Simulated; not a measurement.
System: chalcopyrite AgAlSe₂. Method: rVV10 (plane waves, PAW).

Numerical settings: plane-wave cutoff 520 eV, 8×8×8 k mesh, Fermi–Dirac smearing 0.01 eV, no spin polarisation, scalar-relativistic PAW data made under PBE.

Properties against volume:

Shape and atoms are relaxed at each volume.

```json
[
 {"V (Å³/atom)": "24.458", "P (GPa)": "2.44", "direct gap at Γ (eV)": "1.037", "c (Å)": "10.876", "a (Å)": "5.998"},
 {"V (Å³/atom)": "24.967", "P (GPa)": "1.16", "direct gap at Γ (eV)": "0.969", "c (Å)": "10.997", "a (Å)": "6.027"},
 {"V (Å³/atom)": "25.477", "P (GPa)": "0.00", "direct gap at Γ (eV)": "0.905", "c (Å)": "11.082", "a (Å)": "6.065"},
 {"V (Å³/atom)": "25.986", "P (GPa)": "-1.02", "direct gap at Γ (eV)": "0.846", "c (Å)": "11.174", "a (Å)": "6.100"},
 {"V (Å³/atom)": "26.496", "P (GPa)": "-1.94", "direct gap at Γ (eV)": "0.790", "c (Å)": "11.267", "a (Å)": "6.134"}
]
```

A straight line through the gaps at Γ against ln V gives a volume deformation potential dE_g(Γ)/d ln V of -3.1 eV: the gap at Γ widens under compression.

Measured, for comparison: band gap 2.55 eV (temperature not stated, no zero-point or thermal correction, direct or pseudo-direct at Γ; as tabulated in Ghosh et al. (2024), arXiv:2401.16805).

Note: the volume lies 7 % above that of the published cell; the bulk modulus comes from volumes at which shape and atoms were relaxed.

Spin–orbit coupling is not included.
